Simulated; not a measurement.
PbCl2 (Pnma, No. 62) was calculated with r²SCAN (plane waves, PAW).

Numerical settings: plane-wave cutoff 560 eV, 8×6×4 k mesh (along the axes of the cell as run), Fermi–Dirac smearing 0.01 eV, scalar-relativistic PAW data made under PBE.

Properties against volume:

Shape and atoms are relaxed at each volume.

```
V (Å³/atom)  P (GPa)  direct gap at Γ (eV)  smallest gap on the k mesh (eV)
-----------  -------  --------------------  -------------------------------
25.632          1.28                 4.638                            4.306
26.166          0.59                 4.671                            4.315
26.700          0.02                 4.694                            4.316
27.234         -0.46                 4.710                            4.290
27.769         -0.84                 4.715                            4.259
```

The fundamental gap (4.30 eV at the equilibrium volume, with added k points) lies elsewhere than Γ–Γ.

Measured, for comparison: band gap 4.86 eV (temperature not stated, not corrected to a static lattice; as tabulated in Jishi et al. (2016), arXiv:1606.03425).

Spin–orbit coupling is not included; with these elements it can move the gap by several tenths of an eV or more.
